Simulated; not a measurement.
In PBE (plane waves, PAW), PbO in the tetragonal phase (P4/nmm; Pb on 2c, O on 2a) relaxes to a = 4.056 Å, c = 5.598 Å. O has 4 nearest neighbours from 2.35 Å (tetrahedral). Against the elements it lies at -1.08 eV/atom, with no fitted shifts.

It is gapped at this level: 1.80 eV (indirect). The screened hybrid HSE06 puts the gap at 2.57 eV.

The bulk modulus is 7.3 GPa.

Measured, for comparison: gap (eV) 2.03 [optical gap; temperature not stated; as given in Jiangang He, Cesare Franchini, Journal of Physics Condensed Matter (2017), arXiv:1706.08159] against 1.80 (no spin–orbit coupling); HSE06 2.57; a (Å) 3.975 [room temperature; as given in P. Canepa, P. Ugliengo, M. Alfredsson, The Journal of Physical Chemistry C (2012), arXiv:1204.2842] against 4.056; c (Å) 5.023 [room temperature; as given in P. Canepa, P. Ugliengo, M. Alfredsson, The Journal of Physical Chemistry C (2012), arXiv:1204.2842] against 5.598. The calculation is for a static lattice.

The PBE relaxation kept the symmetry of its start. The volume lies over 15 % above that of the usual cell of this phase: another minimum, or an error of the functional. A crystal of weakly bound layers computed without a dispersion correction: the cell and the soft elastic constants depend strongly on that. The references are the lowest solids computed at this level, not always the standard phases (solids in place of the gases). Spin–orbit coupling is left out wherever it is not named.

Potentials: the later of the program's two PAW sets.
